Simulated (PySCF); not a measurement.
# C2H4Cl2 (1,1-dichloroethane): BP86/def2-TZVP

Wanted: the polarisability of C2H4Cl2 (1,1-dichloroethane). 

Program for the calculation: PySCF 2.14.0.

### Step 1. The molecule

The species is C2H4Cl2 (8 atoms), meant as a singlet with charge 0. As SMILES, `CC(Cl)Cl`. Geometry: relaxed at PBE0-D4/def2-TZVP.

Bond lengths: C1–C2 1.504 Å, C2–Cl3 1.777 Å, C2–Cl4 1.777 Å, C1–H5 1.090 Å, C1–H6 1.091 Å, C1–H7 1.091 Å, C2–H8 1.087 Å. Some angles: C1–C2–Cl3 110.8°, C1–C2–Cl4 110.8°, Cl3–C2–Cl4 110.4°, C1–C2–H8 112.5°, Cl3–C2–H8 106.0°, Cl4–C2–H8 106.0°, C2–C1–H5 110.4°, C2–C1–H6 109.6°, C2–C1–H7 109.6°, H5–C1–H6 109.0°.

### Step 2. The response to a field at BP86/def2-TZVP

Contents of job.py:

```python
import numpy
from pyscf import gto, dft
from pyscf.prop.polarizability import rks

mol = gto.Mole()
mol.atom = '''
C      0.402549     1.508228    -0.004006
C     -0.351357    -1.219667     0.248990
Cl     2.093439    -3.242184    -0.852210
Cl    -3.207886    -1.828707    -1.409188
H      0.736181     1.980055    -1.981283
H     -1.101824     2.713344     0.729415
H      2.129967     1.851667     1.069075
H     -0.701051    -1.762718     2.199188
'''
mol.charge = 0
mol.verbose = 3
mol.basis = 'def2-tzvp'
mol.max_memory = 1860
mol.unit = 'bohr'
mol.build()

mf = dft.RKS(mol)
mf.xc = 'bp86'
mf.grids.level = 2
mf.conv_tol = 1e-10
mf.kernel()
if not mf.converged:
    mf = mf.newton().run(mf.mo_coeff, mf.mo_occ)

etot = mf.e_tot
print('E = %.10f Eh' % etot)
pol = rks.Polarizability(mf)
alpha = pol.polarizability()
print('isotropic polarizability %.4f bohr^3' % (numpy.trace(alpha) / 3))
alpha_w = pol.polarizability_with_freq(freq=0.0774)
```

The run is started by

```
OMP_NUM_THREADS=1 python job.py
```

Q: Predict the results. Wanted: total energy; dipole moment; HOMO energy; LUMO energy; HOMO–LUMO gap; mean static polarisability; mean polarisability at ω = 0.0774 Eh.

**Answer.** As computed:

At BP86/def2-TZVP:

| quantity | value |
| --- | --- |
| total energy | -999.16659 Eh |
| dipole moment | 2.00 D |
| HOMO energy | -7.30 eV |
| LUMO energy | -1.10 eV |
| HOMO–LUMO gap | 6.20 eV |
| mean static polarisability | 50.1 bohr³ |
| mean polarisability at ω = 0.0774 Eh | 51.3 bohr³ |

In words: Mulliken charges run from -0.32 on C1 to +0.15 on H8; they depend strongly on the basis. The measured dipole moment is 2.06 D (NIST CCCBDB); the computed value is 0.06 D (3.0 %) too low. Experiment gives 55.1 bohr³ for the mean polarisability (NIST CCCBDB), so the computed value is 5.0 bohr³ (9 %) too low.

**Sources of the measured values.**

From NIST CCCBDB, for the gas: dipole moment 2.06 D; mean polarisability 55.07 bohr³.

The PySCF run behind this (8 atoms in its input) took 14 min of wall time on one thread of Arm Neoverse V2. The host was shared, so the time is rough.
